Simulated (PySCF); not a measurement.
**Working out the ionisation energy of Ar**

Ar [Ar] (1S) → Ar⁺ [Ne] 3s2 3p5 (2P). Computed with PySCF 2.14 in aug-cc-pCVTZ-DK with one added diffuse shell each of s, p, d, f type (9s8p6d4f, 91 functions), with the spin-free X2C one-electron Hamiltonian (Gaussian nucleus). Frozen: [Ne]. Energies in hartree (1 hartree = 27.21139 eV):

```csv
part,Ar (lower),Ar⁺ (upper)
UHF,-528.621702,-528.087495
CCSD correlation,-0.233073,-0.196378
(T),-0.007876,-0.005729
```

**Question.** What does Hartree-Fock give?

**Answer.** (-528.087495) − (-528.621702) = 0.534207 hartree = 14.537 eV.

**Question.** What do CCSD and CCSD(T) give?

**Answer.** The CCSD correlation energies differ by 0.036695 hartree = 0.999 eV and the triples by 0.002147 hartree = 0.058 eV, so CCSD gives 15.536 eV and CCSD(T) 15.594 eV.

Measured between the centres of the two terms (NIST): 15.819 eV, so CCSD(T) (valence) is off by -0.225 eV.

What remains against the reference includes basis incompleteness, the frozen core and higher excitations.
